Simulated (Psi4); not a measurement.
# B3LYP/6-31G(d) (spherical functions) run of COF2 (carbonyl fluoride), part 1 of 2

Aim: the vertical electron affinity of COF2 (carbonyl fluoride) at B3LYP/6-31G* (spherical functions), from 2 runs. 

The results are computed with Psi4 1.11.

2 further runs of the same task are left out: 2 that didn't finish.

**Experimental background.**

From NIST CCCBDB, for the gas: dipole moment 0.95 D.

How close the calculation comes is told below.

### Step 1. The system as given

The species is COF2 (4 atoms), meant as a singlet with charge 0. As SMILES, `O=C(F)F`. The shape is that of a PBE0-D4/def2-TZVP optimisation.

Bond lengths: O1–C2 1.169 Å, C2–F3 1.309 Å, C2–F4 1.309 Å. Angles: O1–C2–F3 126.1°, O1–C2–F4 126.1°, F3–C2–F4 107.8°.

### Step 2. The energy at B3LYP/6-31G(d) (spherical functions)

The input, cf2o_ase.py:

```python
import numpy as np
from ase.calculators.psi4 import Psi4
from ase import Atoms

mol = Atoms(['O', 'C', 'F', 'F'], positions=[
    [-1.242660, -0.157400, 0.153910],
    [-0.091830, -0.011630, 0.011370],
    [0.845490, -0.826670, 0.424670],
    [0.488990, 0.995700, -0.589960],
])
calc = Psi4(atoms=mol, method='b3lyp', basis='6-31G*', memory='2200MB', num_threads=1, charge=0, multiplicity=1, label='calc')
calc.psi4.set_options({'puream': True, 'e_convergence': 1e-09, 'd_convergence': 1e-08, 'scf_type': 'pk', 'dft_radial_points': 99, 'dft_spherical_points': 590})
mol.calc = calc

print(f'energy: {mol.get_potential_energy():.6f} eV')
```

Started as:

```bash
$ python cf2o_ase.py
```

calc.dat:

```text
=> Loading Basis Set <=

    Name: 6-31G*
    Role: ORBITAL
    Keyword: BASIS

         ---------------------------------------------------------
                                   SCF
                              RKS Reference
                        1 Threads,   2098 MiB Core
         ---------------------------------------------------------

  ==> Geometry <==

    Molecular point group: c1
    Full point group: C1

    Geometry (in Angstrom), charge = 0, multiplicity = 1:

       Center              X                  Y                   Z               Mass
    ------------   -----------------  -----------------  -----------------  -----------------
         O           -1.308952989314    -0.165797121905     0.162123587127    15.994914619570
         C           -0.158122989314    -0.020027121905     0.019583587127    12.000000000000
         F            0.779197010686    -0.835067121905     0.432883587127    18.998403162730
         F            0.422697010686     0.987302878095    -0.581746412873    18.998403162730

  Running in c1 symmetry.

  Rotational constants: A =      0.39634  B =      0.39454  C =      0.19772 [cm^-1]
  Rotational constants: A =  11881.87358  B =  11828.01929  C =   5927.44264 [MHz]
  Nuclear repulsion =  120.136422940772235

  Charge       = 0
  Multiplicity = 1
  Electrons    = 32
  Nalpha       = 16
  Nbeta        = 16

  ==> Algorithm <==

  SCF Algorithm Type is PK.
  DIIS enabled.
  MOM disabled.
  Fractional occupation disabled.
  Guess Type is SAD.
  Energy threshold   = 1.00e-09
  Density threshold  = 1.00e-08
  Integral threshold = 1.00e-12

  ==> Primary Basis <==

  Basis Set: 6-31G*
    Blend: 6-31G*
    Number of shells: 24
    Number of basis functions: 56
    Number of Cartesian functions: 60
    Spherical Harmonics?: true
    Max angular momentum: 2

  ==> DFT Potential <==

   => LibXC <=

    Version 7.1.2

   => Composite Functional: B3LYP <=

    B3LYP Hyb-GGA Exchange-Correlation Functional

    Deriv               =              1
    GGA                 =           TRUE
    Meta                =          FALSE

    Exchange Hybrid     =           TRUE
    MP2 Hybrid          =          FALSE

   => Exchange Functionals <=

    0.0800   Slater exchange
    0.7200         Becke 88

   => Exact (HF) Exchange <=

    0.2000               HF

   => Correlation Functionals <=

    0.1900   Vosko, Wilk & Nusair (VWN5_RPA)
    0.8100   Lee, Yang & Parr

   => LibXC Density Thresholds  <==

    XC_HYB_GGA_XC_B3LYP:  1.00E-15

   => Molecular Quadrature <=

    Radial Scheme          =       TREUTLER
    Pruning Scheme         =           NONE
    Nuclear Scheme         =       TREUTLER

    Blocking Scheme        =         OCTREE
    BS radius alpha        =              1
    Pruning alpha          =              1
    Radial Points          =             99
    Spherical Points       =            590
    Total Points           =         222126
    Total Blocks           =           1688
    Max Points             =            256
    Max Functions          =             55
    Weights Tolerance      =       1.00E-15

  ==> Integral Setup <==

  Using in-core PK algorithm.
   Calculation information:
      Number of atoms:                   4
      Number of AO shells:              24
      Number of primitives:             60
      Number of atomic orbitals:        60
      Number of basis functions:        56

      Integral cutoff                 1.00e-12
      Number of threads:                 1

  Performing in-core PK
  Using 2548812 doubles for integral storage.
  We computed 43992 shell quartets total.
  Whereas there are 45150 unique shell quartets.

  ==> DiskJK: Disk-Based J/K Matrices <==

    J tasked:                  Yes
    K tasked:                  Yes
    wK tasked:                  No
    Memory [MiB]:             1242
    Schwarz Cutoff:          1E-12

  Cached 100.0% of DFT collocation blocks in 0.323 [GiB].

  Minimum eigenvalue in the overlap matrix is 1.0977723978E-02.
  Reciprocal condition number of the overlap matrix is 2.9502302229E-03.
    Using symmetric orthogonalization.

  ==> Pre-Iterations <==

  SCF Guess: Superposition of Atomic Densities via on-the-fly atomic UHF (no occupation information).

   -------------------------
    Irrep   Nso     Nmo
   -------------------------
     A         56      56
   -------------------------
    Total      56      56
   -------------------------

  ==> Iterations <==

                        Total Energy        Delta E     RMS |[F,P]|

   @RKS iter SAD:  -312.78899501859149   -3.12789e+02   0.00000e+00
   @RKS iter   1:  -312.84436837467274   -5.53734e-02   1.19079e-02 DIIS/ADIIS
   @RKS iter   2:  -312.34759511589988    4.96773e-01   2.33756e-02 DIIS/ADIIS
   @RKS iter   3:  -312.99501805131843   -6.47423e-01   2.88789e-03 DIIS/ADIIS
   @RKS iter   4:  -313.00201358730868   -6.99554e-03   1.09351e-03 DIIS/ADIIS
   @RKS iter   5:  -313.00315541518091   -1.14183e-03   2.14909e-04 DIIS/ADIIS
   @RKS iter   6:  -313.00321406457920   -5.86494e-05   3.58279e-05 DIIS
   @RKS iter   7:  -313.00321564124738   -1.57667e-06   4.42280e-06 DIIS
   @RKS iter   8:  -313.00321566527759   -2.40302e-08   4.36604e-07 DIIS
   @RKS iter   9:  -313.00321566552680   -2.49202e-10   3.08056e-08 DIIS
   @RKS iter  10:  -313.00321566552844   -1.64846e-12   1.32434e-08 DIIS
   @RKS iter  11:  -313.00321566552839    5.68434e-14   7.97690e-09 DIIS
  Energy and wave function converged.

  ==> Post-Iterations <==

   Electrons on quadrature grid:
      Ntotal   =   32.0000002661 ; deviation = 2.661e-07

    Orbital Energies [Eh]
    ---------------------

    Doubly Occupied:

       1A    -24.766709     2A    -24.766677     3A    -19.193147
       4A    -10.445130     5A     -1.337362     6A     -1.264139
       7A     -1.113327     8A     -0.689770     9A     -0.621291
      10A     -0.575023    11A     -0.541981    12A     -0.474542
      13A     -0.469264    14A     -0.454282    15A     -0.396343
      16A     -0.351840

    Virtual:

      17A     -0.009509    18A      0.102590    19A      0.260799
      20A      0.352062    21A      0.466869    22A      0.469078
      23A      0.474591    24A      0.651112    25A      0.846074
      26A      0.942502    27A      0.980698    28A      1.116243
      29A      1.126952    30A      1.160223    31A      1.233721
      32A      1.270552    33A      1.320416    34A      1.358530
      35A      1.385776    36A      1.465409    37A      1.614855
      38A      1.689381    39A      1.741689    40A      1.764588
      41A      1.771377    42A      1.813535    43A      1.860513
      44A      1.893634    45A      1.953210    46A      2.025885
      47A      2.061040    48A      2.128121    49A      2.188175
      50A      2.539340    51A      2.713571    52A      2.796899
      53A      2.853511    54A      3.017386    55A      3.103350
      56A      3.160054

    Final Occupation by Irrep:
              A
    DOCC [    16 ]
    NA   [    16 ]
    NB   [    16 ]

  @RKS Final Energy:  -313.00321566552839

   => Energetics <=

    Nuclear Repulsion Energy =            120.1364229407722348
    One-Electron Energy =                -671.0841105628326204
    Two-Electron Energy =                 266.2033140578388952
    DFT Exchange-Correlation Energy =     -28.2588421013069286
    Empirical Dispersion Energy =           0.0000000000000000
    VV10 Nonlocal Energy =                  0.0000000000000000
    Total Energy =                       -313.0032156655283870

Computation Completed

Properties will be evaluated at   0.000000,   0.000000,   0.000000 [a0]

Properties computed using the SCF density matrix

 Multipole Moments:

 ------------------------------------------------------------------------------------
     Multipole            Electronic (a.u.)      Nuclear  (a.u.)        Total (a.u.)
 ------------------------------------------------------------------------------------

 L = 1.  Multiply by 2.5417464519 to convert [e a0] to [Debye]
 Dipole X            :          1.5972101           -1.1401014            0.4571088
 Dipole Y            :          0.2023160           -0.1444089            0.0579071
 Dipole Z            :         -0.1978306            0.1412094           -0.0566213
 Magnitude           :                                                    0.4642280

 ------------------------------------------------------------------------------------

	total time  =          6 seconds =       0.10 minutes
```

On the terminal:

```text
energy: -8517.251328 eV
```

It took 7.8 s on 1 thread of Intel Xeon Platinum 8259CL at 2.50GHz (Skylake/Cascade Lake), shared host; peak memory 0.58 GiB.

(Continued in part 2 of 2.)
